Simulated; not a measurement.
A calculation on 1T (CdI2-type) SnSe2 returned lattice constant a 3.838 Å, lattice parameter c 6.003 Å, equilibrium volume per atom 25.52 Å³/atom, formation enthalpy -0.351 eV/atom.

For reference: lattice parameter c 6.14 Å (measured, temperature not stated, no zero-point or thermal correction; as tabulated in Gonzalez and Oleynik (2016), arXiv:1609.04381); formation enthalpy -0.43 eV/atom (measured, 298 K, no zero-point or thermal correction; as tabulated in Zhang et al. (2018), doi:10.1038/s41524-018-0065-z).

Which level of theory produced these numbers?
A) PBE-D4
B) r²SCAN
C) HSE06
D) r²SCAN+rVV10

A, PBE-D4

The others give: r²SCAN 3.841 Å, 6.528 Å, 27.80 Å³/atom, -0.468 eV/atom; HSE06 3.825 Å, 6.929 Å, 29.26 Å³/atom, -0.431 eV/atom; r²SCAN+rVV10 3.825 Å, 6.233 Å, 26.33 Å³/atom, -0.467 eV/atom.

Unless a cell is named, each level is at its own relaxed cell (HSE06 29.26, PBE-D4 25.52, r²SCAN 27.80, r²SCAN+rVV10 26.33 Å³/atom).

Caveats: an element that serves as reference has a cell well above its measured volume (r²SCAN); exact exchange on metals is sensitive to the k mesh and can open a false gap (HSE06); for a layered or molecular solid the relaxed cell lies over 5 % above the published volume, where the minimum can be shallow (r²SCAN, HSE06); the cell comes from a level without a dispersion term, which matters for the spacing of layers, chains or molecules (r²SCAN, HSE06). The program's density-functional and Hartree–Fock values are scalar-relativistic unless marked +SOC, with PAW data made under PBE.
